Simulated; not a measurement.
**MgSe, first-principles data**

MgSe:
```
CELL_PARAMETERS angstrom
      0.00000     2.73275     2.73275
      2.73275     0.00000     2.73275
      2.73275     2.73275     0.00000
ATOMIC_POSITIONS crystal
  Mg 0.50000 0.50000 0.50000
  Se 0.00000 0.00000 0.00000
```

Space group Fm-3m (No. 225), rock salt; conventional cell a = 5.4655 Å, b = 5.4655 Å, c = 5.4655 Å, α = 90.00°, β = 90.00°, γ = 90.00°.

Method: HSE06 in a plane-wave PAW code. The cell and atoms are relaxed at this level. Other levels are named where they apply.

### Cell and energy

Volume per atom: 20.41 Å³
Density: 4.20 g/cm³

### Electronic structure

* **Band gap**: 2.66 eV (indirect)
* **Valence-band maximum**: at Γ
* **Conduction-band minimum**: at X (3 equivalent valleys)
* **Smallest direct gap on the standard path**: 3.55 eV

### Mechanics

- Bulk modulus (Birch–Murnaghan fit): 66.2 GPa
- Pressure derivative B′: 4.1

### Charges

- Bader charges: Mg +1.68, Se -1.68 e

Measured values beside these (the calculation is for a static lattice, so differences also hold thermal and zero-point effects unless the basis says static lattice):

| quantity | measured | HSE06 | basis and source |
|---|---|---|---|
| a (Å) | 5.460 | 5.466 | room temperature; as given in M J Lucero, T M Henderson, G E Scuseria, Journal of Physics Condensed Matter (2012), arXiv:1111.4515 |

The HSE06 relaxation kept the symmetry of its start. The hybrid was solved on a coarse mesh, the path and, where they were found, the r²SCAN edge points; its band edges are the extreme levels among these. Spin–orbit coupling is left out wherever it is not named.

Potentials: the later of the program's two PAW sets.
